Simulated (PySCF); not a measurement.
CHO (SMILES [CH-]=O), charge -1, singlet, at the geometry of the source list (in this run its highest filled SCF level lies above zero, so its values depend strongly on the basis, on diffuse functions most of all); R2SCAN/6-31G run with PySCF.

Input for PySCF:
```python
from pyscf import gto, scf, dft

mol = gto.M(
    atom='''
O     0.00000000    0.31146300    1.00926000
C     0.00000000    0.31146300   -0.21085500
H     0.00000000   -0.62292700   -0.79840500
''',
    basis='6-31g',
    charge=-1,
    verbose=4,
)

mf = dft.RKS(mol)
mf.xc = 'r2scan'
mf.kernel()
mf.analyze()
```

The log (banner, timings and long lists left out):

```
PySCF version 2.14.0

[INPUT] verbose = 4
[INPUT] num. atoms = 3
[INPUT] num. electrons = 16
[INPUT] charge = -1
[INPUT] spin (= nelec alpha-beta = 2S) = 0
[INPUT] symmetry False subgroup None
[INPUT] Mole.unit = angstrom
[INPUT] Symbol           X                Y                Z      unit          X                Y                Z       unit  Magmom
[INPUT]  1 O      0.000000000000   0.311463000000   1.009260000000 AA    0.000000000000   0.588579767935   1.907224988479 Bohr   0.0
[INPUT]  2 C      0.000000000000   0.311463000000  -0.210855000000 AA    0.000000000000   0.588579767935  -0.398458201995 Bohr   0.0
[INPUT]  3 H      0.000000000000  -0.622927000000  -0.798405000000 AA    0.000000000000  -1.177161425597  -1.508766786483 Bohr   0.0

nuclear repulsion = 25.7751230965647
number of shells = 12
number of NR pGTOs = 48
number of NR cGTOs = 20
basis = 6-31g
ecp = {}

******** <class 'pyscf.dft.rks.RKS'> ********
method = RKS
initial guess = minao
damping factor = 0
level_shift factor = 0
DIIS = <class 'pyscf.scf.diis.CDIIS'>
diis_start_cycle = 1
diis_space = 8
diis_damp = 0
SCF conv_tol = 1e-09
SCF conv_tol_grad = None
SCF max_cycles = 50
direct_scf = True
direct_scf_tol = 1e-13
XC library pyscf.dft.libxc version 7.1.2
    S. Lehtola, C. Steigemann, M. J. T. Oliveira, and M. A. L. Marques,  SoftwareX 7, 1–5 (2018)
XC functionals = r2scan
    J. W. Furness, A. D. Kaplan, J. Ning, J. P. Perdew, and J. Sun,  J. Phys. Chem. Lett. 11, 8208–8215 (2020)
    J. W. Furness, A. D. Kaplan, J. Ning, J. P. Perdew, and J. Sun,  J. Phys. Chem. Lett. 11, 9248–9248 (2020)
    J. W. Furness, A. D. Kaplan, J. Ning, J. P. Perdew, and J. Sun,  J. Phys. Chem. Lett. 11, 8208–8215 (2020)
    J. W. Furness, A. D. Kaplan, J. Ning, J. P. Perdew, and J. Sun,  J. Phys. Chem. Lett. 11, 9248–9248 (2020)
radial grids:
    Treutler-Ahlrichs [JCP 102, 346 (1995); DOI:10.1063/1.469408] (M4) radial grids

becke partition: Becke, JCP 88, 2547 (1988); DOI:10.1063/1.454033
pruning grids: <function nwchem_prune>
grids dens level: 3
symmetrized grids: False
atomic radii adjust function: <function treutler_atomic_radii_adjust>
small_rho_cutoff = 0
Set gradient conv threshold to 3.16228e-05
Initial guess from minao.
tot grids = 38008
init E= -113.878024585787
  HOMO = -0.185097078533231  LUMO = -0.106559012258431  gap/eV = 2.13713
cycle= 1 E= -113.567491530952  delta_E= 0.311  |g|= 0.78  |ddm|= 2.03
  HOMO = 0.306859619240267  LUMO = 0.393985781118054  gap/eV = 2.37082
cycle= 2 E= -112.810738914166  delta_E= 0.757  |g|= 1.97  |ddm|= 6.42
  HOMO = 0.233421169487294  LUMO = 0.290681102980877  gap/eV = 1.55812
cycle= 3 E= -113.687887340765  delta_E= -0.877  |g|= 0.221  |ddm|= 5.27
  HOMO = 0.186209696187976  LUMO = 0.243710709054908  gap/eV = 1.56468
cycle= 4 E= -113.700048947757  delta_E= -0.0122  |g|= 0.0883  |ddm|= 0.373
  HOMO = 0.197333812044505  LUMO = 0.256001235314154  gap/eV = 1.59642
cycle= 5 E= -113.702158703051  delta_E= -0.00211  |g|= 0.0206  |ddm|= 0.326
  HOMO = 0.196614890902574  LUMO = 0.254714625004761  gap/eV = 1.58097
cycle= 6 E= -113.702305550485  delta_E= -0.000147  |g|= 0.00297  |ddm|= 0.0764
  HOMO = 0.196251824404269  LUMO = 0.254308041033965  gap/eV = 1.57979
cycle= 7 E= -113.702307757566  delta_E= -2.21e-06  |g|= 0.000136  |ddm|= 0.00551
  HOMO = 0.196218885969308  LUMO = 0.254288559041702  gap/eV = 1.58016
cycle= 8 E= -113.70230776421  delta_E= -6.64e-09  |g|= 6.78e-06  |ddm|= 0.000487
  HOMO = 0.196218038897281  LUMO = 0.254287450606001  gap/eV = 1.58015
cycle= 9 E= -113.702307764223  delta_E= -1.22e-11  |g|= 2.65e-07  |ddm|= 8.67e-06
  HOMO = 0.196217957057464  LUMO = 0.25428737394399  gap/eV = 1.58015
Extra cycle  E= -113.702307764223  delta_E= 2.84e-14  |g|= 3.77e-07  |ddm|= 2.87e-06
converged SCF energy = -113.702307764223
**** SCF Summaries ****
Total Energy =                        -113.702307764222596
Nuclear Repulsion Energy =              25.775123096564744
One-electron Energy =                 -210.728436454072067
Two-electron Energy =                   71.251005593284731
Two-electron Coulomb Energy =           85.808400430156482
DFT Exchange-Correlation Energy =      -14.557394836871747
HOMO-LUMO gap [eV] =                     1.580149318855563
**** MO energy ****
MO #1   energy= -18.668296877855   occ= 2
MO #2   energy= -9.77170369335465  occ= 2
MO #3   energy= -0.716048645568671 occ= 2
MO #4   energy= -0.239146776138428 occ= 2
MO #5   energy= -0.104655411795093 occ= 2
MO #6   energy= -0.0567601119944627 occ= 2
MO #7   energy= -0.0197388291805283 occ= 2
MO #8   energy= 0.196217957057464  occ= 2
MO #9   energy= 0.25428737394399   occ= 0
MO #10  energy= 0.402414211593859  occ= 0
MO #11  energy= 0.526709259349677  occ= 0
MO #12  energy= 0.843942893325311  occ= 0
MO #13  energy= 0.872537511189207  occ= 0
MO #14  energy= 0.976855561465136  occ= 0
MO #15  energy= 1.02410711743545   occ= 0
MO #16  energy= 1.17188041628683   occ= 0
 ** Mulliken pop on meta-lowdin orthogonal AOs  **
 ** Mulliken pop  **
pop of  0 O 1s            1.99995
pop of  0 O 2s            1.69655
pop of  0 O 3s            0.01000
pop of  0 O 2px           1.38863
pop of  0 O 2py           1.87744
pop of  0 O 2pz           1.52352
pop of  0 O 3px           0.00014
pop of  0 O 3py           0.00567
pop of  0 O 3pz           0.00258
pop of  1 C 1s            1.99990
pop of  1 C 2s            1.43278
pop of  1 C 3s            0.03902
pop of  1 C 2px           0.61113
pop of  1 C 2py           1.30075
pop of  1 C 2pz           0.97318
pop of  1 C 3px           0.00010
pop of  1 C 3py           0.00919
pop of  1 C 3pz           0.03176
pop of  2 H 1s            1.08062
pop of  2 H 2s            0.01709
 ** Mulliken atomic charges  **
charge of    0O =     -0.50448
charge of    1C =     -0.39781
charge of    2H =     -0.09771

WARN: System has nonzero charge -1; the dipole moment is origin-dependent.
Location of origin: [0. 0. 0.]

Dipole moment(X, Y, Z, Debye):  0.00000, -2.06893, -0.67199
```
